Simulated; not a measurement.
# B2H2 (triplet): trial inputs and their diagnosis at distance B1–B2 = 2.969 Å

2 inputs are run for B2H2 (triplet) as typed; the log has to tell whether the result can be used and what must change.

Program: an electronic-structure code, Gaussian basis. Level of theory: the settings change from run to run. These are calculated values, not measurements.

11 further runs of the same task are left out: 10 that didn't finish, 1 set aside as unsound or not needed.

## Step 1: What is computed

The geometry derives from a PBE0/def2-TZVP stationary point (not a proven minimum). One bond is set to the value named and the two fragments are kept rigid.

4 atoms, charge 0, spin multiplicity 3.

Atoms are counted from 1 here; the program's logs count them from 0.

Bond lengths: B1–H3 1.197 Å, B1–H4 1.197 Å. Angles: H3–B1–H4 122.2°.

Geometry (Å):

```xyz
4

B     0.0000    0.0000    1.3086
B     0.0000    0.0000   -1.6604
H     0.0000    1.0479    1.8869
H     0.0000   -1.0479    1.8869
```

## Step 2: Attempt 1

Input file in.yaml:

```yaml
crystal:
  periodic: [false, false, false]
  atoms:
    - {symbol: B, position_ang: [0.000000, 0.000000, 1.308575]}
    - {symbol: B, position_ang: [0.000000, 0.000000, -1.660425]}
    - {symbol: H, position_ang: [0.000000, 1.047868, 1.886937]}
    - {symbol: H, position_ang: [0.000000, -1.047868, 1.886937]}
basis:
  gaussian: {orbitals: def2-SVP}
magnetization: {spin_polarized: false, initial_magnetization: 2}
correlation: {method: fic_mrcisd_q, electrons: outside_noble_gas, active_space: {window: {electrons: 4, orbitals: 4}, states: [{multiplicity: 3, weights: [1, 1]}], root: 5}}
```

Started as:

```console
> dft run in.yaml --threads 1 --pin off --events-out ev --progress --plain --max-ram 2393MiB
```

Standard output:

```text
Error: the active space averages no state 5, counted from zero
```

It took 0.03 s on 1 thread of Arm Neoverse V1, shared host.

What is wrong: The run was refused. The root asked for lies beyond the states averaged. Fix: average more states or name a lower root.

## Step 3: Attempt 2

Input file in.yaml:

```yaml
crystal:
  periodic: [false, false, false]
  atoms:
    - {symbol: B, position_ang: [0.000000, 0.000000, 1.308575]}
    - {symbol: B, position_ang: [0.000000, 0.000000, -1.660425]}
    - {symbol: H, position_ang: [0.000000, 1.047868, 1.886937]}
    - {symbol: H, position_ang: [0.000000, -1.047868, 1.886937]}
basis:
  gaussian: {orbitals: 6-31G}
magnetization: {spin_polarized: false, initial_magnetization: 2}
correlation: {method: fic_mrcisd_q, electrons: valence, active_space: {window: {electrons: 14, orbitals: 14}}}
accuracy: high
scf: {lower_state_search: off}
```

The command is unchanged.

Standard output:

```text
Functional definition: HF
  name "HF"
  cite "Fock, Z. Phys. 61, 126 (1930) doi:10.1007/BF01340294"
  parent pbe
  exchange = exact_x
  correlation = 0
these checks for a lower state are left out or cut short: stability, starts, cluster_reference, orbital_swaps, neighbouring_geometries, increment
529 factors; integrals over basis functions are off by at most 3.4e-9 eV
mean field evaluation 1: about -1364.1019 eV, gradient 1.2e1 eV
mean field evaluation 2: about -1364.1003 eV, gradient 1.2e1 eV
mean field evaluation 4: about -1366.0992 eV, gradient 1.0e1 eV
mean field evaluation 8: about -1367.6239 eV, gradient 7.2e-2 eV
mean field evaluation 16: about -1367.6232 eV, gradient 2.2e-8 eV
mean field -1367.62319724 eV, -50.2592254901 hartree, gradient 2.2e-8 eV, S^2 2.000000; 0 other end points of the search recorded, 0 dependent functions left out
reference -1367.62319724 eV, -50.2592254901 hartree; 7, 5 occupied and 15, 17 virtual orbitals, 529 factors
Error: 14 electrons in 14 orbitals form no window around the highest filled level of the reference
```

Wall time 0.15 s (1 thread of Arm Neoverse V1, shared host).

What is wrong: The run stopped with an error. The active window can't be built from these electrons and orbitals. Fix: choose counts that fit the spin, the electrons and the basis.

## Step 4: How the runs ended

```csv
attempt,level,ended,cause,time
1,"MRCISD+Q(4,4)/def2-SVP",refused,the root asked for lies beyond the states averaged,0.03 s
2,"MRCISD+Q(14,14)/6-31G",stopped by an error,the active window can't be built from these electrons and orbitals,0.15 s
```

1 refused, 1 stopped by an error.
